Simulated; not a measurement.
### Question
La₂O₃ (La2O3 or Ni2Al3 type, space group No. 164) is relaxed with PBE in a plane-wave PAW code. What lattice parameters of the conventional cell result?

### Answer
a = 3.941 Å, c = 6.188 Å.

### Question
Give the free coordinates with the occupied sites.

### Answer
In one choice of origin and axes:

| atom | site | symmetry | x | y | z |
|---|---|---|---|---|---|
| La | 2d | 3m. | 0.3333 | 0.6667 | 0.2474 |
| O | 2d | 3m. | 0.6667 | 0.3333 | 0.3547 |
| O | 1a | -3m. | 0.0000 | 0.0000 | 0.0000 |

### Question
Is it a metal or does it have a gap at this level?

### Answer
A gap of 3.83 eV, indirect.

Measured, for comparison: gap (eV) 5.50 [optical gap; temperature not stated; phase assumed; as given in arXiv:1208.0503] against 3.83 (no spin–orbit coupling); a (Å) 3.934 [room temperature; 300 K; as given in Juan A. Santana, Jaron T. Krogel, Paul R. C. Kent et al., The Journal of Chemical Physics (2016), arXiv:1608.06321] against 3.941; c (Å) 6.130 [temperature not stated; as given in arXiv:1107.4261] against 6.188. The calculation is for a static lattice.

Space group P-3m1 (La2O3 or Ni2Al3 type). Symmetry was held in the PBE relaxation. Spin–orbit coupling is left out wherever it is not named.

Potentials: the earlier of the program's two PAW sets.
